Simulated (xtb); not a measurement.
xtb input (GFN2-xTB):

```bash
xtb mol.xyz --gfn 2 --ohess tight --chrg 0 --uhf 1
```
mol.xyz:
```
11

O     -0.04521274     1.65907396    -0.03247811
C     -0.05684731     0.30983005     0.46621683
H      0.79246401     2.03680822     0.24245935
C     -1.31228715    -0.27646914    -0.01689977
C      1.13859866    -0.47809511    -0.00654160
H     -1.35424085    -0.30260990    -1.09579041
H      1.14268374    -0.54682974    -1.09642362
H     -2.19802986     0.34409549     0.32193668
H      2.10693402    -0.00361122     0.29478835
H     -1.44889039    -1.30538344     0.40826221
H      1.15335197    -1.52656152     0.41110570
```

Output:

```
-----------------------------------------------------------
     |                   =====================                   |
     |                           x T B                           |
     |                   =====================                   |
     |                         S. Grimme                         |
     |          Mulliken Center for Theoretical Chemistry        |
     |                    University of Bonn                     |
      -----------------------------------------------------------

   xtb is free software: you can redistribute it and/or modify it under
   the terms of the GNU Lesser General Public License as published by
   the Free Software Foundation, either version 3 of the License, or
   (at your option) any later version.

   xtb is distributed in the hope that it will be useful,
   but WITHOUT ANY WARRANTY; without even the implied warranty of
   MERCHANTABILITY or FITNESS FOR A PARTICULAR PURPOSE.  See the
   GNU Lesser General Public License for more details.

   Cite this work as:
   * C. Bannwarth, E. Caldeweyher, S. Ehlert, A. Hansen, P. Pracht,
     J. Seibert, S. Spicher, S. Grimme, WIREs Comput. Mol. Sci., 2020, 11,
     e01493. DOI: 10.1002/wcms.1493

   for GFN2-xTB:
   * C. Bannwarth, S. Ehlert and S. Grimme., J. Chem. Theory Comput., 2019,
     15, 1652-1671. DOI: 10.1021/acs.jctc.8b01176
   for GFN1-xTB:
   * S. Grimme, C. Bannwarth, P. Shushkov, J. Chem. Theory Comput., 2017,
     13, 1989-2009. DOI: 10.1021/acs.jctc.7b00118
   for GFN0-xTB:
   * P. Pracht, E. Caldeweyher, S. Ehlert, S. Grimme, ChemRxiv, 2019, preprint.
     DOI: 10.26434/chemrxiv.8326202.v1
   for GFN-FF:
   * S. Spicher and S. Grimme, Angew. Chem. Int. Ed., 2020, 59, 15665-15673.
     DOI: 10.1002/anie.202004239

   for ALPB and GBSA implicit solvation:
   * S. Ehlert, M. Stahn, S. Spicher, S. Grimme, J. Chem. Theory Comput.,
     2021, 17, 4250-4261. DOI: 10.1021/acs.jctc.1c00471

   for ddCOSMO and CPCM-X implicit solvation:
   * M. Stahn, S. Ehlert, S. Grimme, J. Phys. Chem. A,
     2023, XX, XXXX-XXXX. DOI: 10.1021/acs.jpca.3c04382

   for DFT-D4:
   * E. Caldeweyher, C. Bannwarth and S. Grimme, J. Chem. Phys., 2017,
     147, 034112. DOI: 10.1063/1.4993215
   * E. Caldeweyher, S. Ehlert, A. Hansen, H. Neugebauer, S. Spicher,
     C. Bannwarth and S. Grimme, J. Chem. Phys., 2019, 150, 154122.
     DOI: 10.1063/1.5090222
   * E. Caldeweyher, J.-M. Mewes, S. Ehlert and S. Grimme, Phys. Chem. Chem. Phys.
     2020, 22, 8499-8512. DOI: 10.1039/D0CP00502A

   for sTDA-xTB:
   * S. Grimme and C. Bannwarth, J. Chem. Phys., 2016, 145, 054103.
     DOI: 10.1063/1.4959605

   in the mass-spec context:
   * V. Asgeirsson, C. Bauer and S. Grimme, Chem. Sci., 2017, 8, 4879.
[...]
     5   6 C        7   1 H                                       1.0999839
     4   6 C        8   1 H                                       1.0866847
     5   6 C        9   1 H                                       1.0917232
     4   6 C       10   1 H                                       1.0893326
     5   6 C       11   1 H                                       1.0876038

 * 3 distinct bonds (by element types)

   Z      Z             #   av. dist./Å        max./Å        min./Å
   1 H    6 C           6     1.0921647     1.0999839     1.0866847
   1 H    8 O           1     0.9628185     0.9628185     0.9628185
   6 C    8 O           1     1.3839346     1.3839346     1.3839346

           -------------------------------------------------
          |               Frequency Printout                |
           -------------------------------------------------
 projected vibrational frequencies (cm⁻¹)
eigval :       -0.00    -0.00     0.00     0.00     0.00     0.00
eigval :      103.05   116.81   246.39   313.89   344.05   410.28
eigval :      835.77   969.32   983.85  1018.49  1061.21  1113.53
eigval :     1315.64  1339.83  1389.42  1405.89  1462.73  1473.24
eigval :     1477.65  1484.40  2840.18  2869.67  2979.95  3001.14
eigval :     3033.26  3050.37  3550.58
 reduced masses (amu)
   1: 10.33   2: 12.36   3: 12.19   4:  9.08   5: 10.05   6: 11.29   7:  1.33   8:  1.97
   9:  9.20  10:  2.58  11:  8.62  12: 10.19  13: 10.93  14:  3.22  15:  3.59  16:  5.76
  17:  4.65  18:  4.88  19: 10.70  20:  9.05  21:  3.42  22:  3.24  23:  1.73  24:  1.56
  25:  1.68  26:  1.62  27:  1.73  28:  1.73  29:  1.65  30:  1.63  31:  1.70  32:  1.74
  33:  1.87
 IR intensities (km·mol⁻¹)
   1:  0.84   2:  0.15   3:  0.55   4:  1.22   5:  0.33   6:  0.16   7:  0.02   8:  0.03
   9: 11.59  10:145.49  11:  2.72  12:  8.36  13:  5.45  14:  0.52  15:  4.06  16:  5.36
  17:  6.78  18: 79.87  19:148.76  20:112.33  21:  5.52  22:  6.37  23:  4.08  24:  3.93
  25:  3.46  26:  0.24  27: 48.18  28: 57.19  29: 43.27  30: 28.97  31: 25.43  32: 21.09
  33: 11.84
 Raman intensities (Ä⁴*amu⁻¹)
   1:  0.00   2:  0.00   3:  0.00   4:  0.00   5:  0.00   6:  0.00   7:  0.00   8:  0.00
   9:  0.00  10:  0.00  11:  0.00  12:  0.00  13:  0.00  14:  0.00  15:  0.00  16:  0.00
  17:  0.00  18:  0.00  19:  0.00  20:  0.00  21:  0.00  22:  0.00  23:  0.00  24:  0.00
  25:  0.00  26:  0.00  27:  0.00  28:  0.00  29:  0.00  30:  0.00  31:  0.00  32:  0.00
  33:  0.00
 output can be read by thermo (or use thermo option).
 writing <g98.out> molden fake output.
 recommended (thermochemical) frequency scaling factor: 1.0
           -------------------------------------------------
          |             Thermodynamic Functions             |
           -------------------------------------------------

c1  symmetry found (for desy threshold:  0.10E+00) used in thermo

          ...................................................
          :                      SETUP                      :
          :.................................................:
          :  # frequencies                          27      :
          :  # imaginary freq.                       0      :
          :  linear?                             false      :
          :  only rotor calc.                    false      :
          :  symmetry                               c1      :
          :  rotational number                       1      :
          :  scaling factor                  1.0000000      :
          :  rotor cutoff                   50.0000000 cm⁻¹ :
          :  imag. cutoff                  -20.0000000 cm⁻¹ :
Note: The following floating-point exceptions are signalling: IEEE_UNDERFLOW_FLAG IEEE_DENORMAL
normal termination of xtb
          :.................................................:

    mode    ω/cm⁻¹     T·S(HO)/kcal·mol⁻¹    T·S(FR)/kcal·mol⁻¹   T·S(vib)
   ------------------------------------------------------------------------
       1    103.05    -1.01243 ( 94.75%)    -0.84166 (  5.25%)    -1.00347
       2    116.81    -0.93990 ( 96.75%)    -0.80461 (  3.25%)    -0.93551
       3    246.39    -0.52362 ( 99.83%)    -0.58380 (  0.17%)    -0.52372
   ------------------------------------------------------------------------

   temp. (K)  partition function   enthalpy   heat capacity  entropy
                                   cal/mol     cal/K/mol   cal/K/mol   J/K/mol
 298.15  VIB   16.7                 2062.717     13.406     12.464
         ROT  0.468E+05              888.752      2.981     24.351
         INT  0.779E+06             2951.470     16.386     36.815
         TR   0.439E+27             1481.254      4.968     38.132
         TOT                        4432.7237    21.3546    74.9474   313.5798

       T/K    H(0)-H(T)+PV         H(T)/Eh          T*S/Eh         G(T)/Eh
   ------------------------------------------------------------------------
    298.15    0.706399E-02    0.986249E-01    0.356099E-01    0.630150E-01
   ------------------------------------------------------------------------

         :::::::::::::::::::::::::::::::::::::::::::::::::::::
         ::                  THERMODYNAMIC                  ::
         :::::::::::::::::::::::::::::::::::::::::::::::::::::
         :: total free energy         -13.919790783735 Eh   ::
         ::.................................................::
         :: total energy              -13.982805789414 Eh   ::
         :: zero point energy           0.091560922743 Eh   ::
         :: G(RRHO) w/o ZPVE           -0.028545917063 Eh   ::
         :: G(RRHO) contrib.            0.063015005679 Eh   ::
         :::::::::::::::::::::::::::::::::::::::::::::::::::::

optimized geometry written to: xtbopt.xyz

           -------------------------------------------------
          | TOTAL ENERGY              -13.982805789414 Eh   |
          | TOTAL ENTHALPY            -13.884180871747 Eh   |
          | TOTAL FREE ENERGY         -13.919790783735 Eh   |
          | GRADIENT NORM               0.000173619087 Eh/α |
          | HOMO-LUMO GAP               8.989773146479 eV   |
           -------------------------------------------------

------------------------------------------------------------------------
------------------------------------------------------------------------
 total:
 SCF:
 ANC optimizer:
 analytical hessian:
```
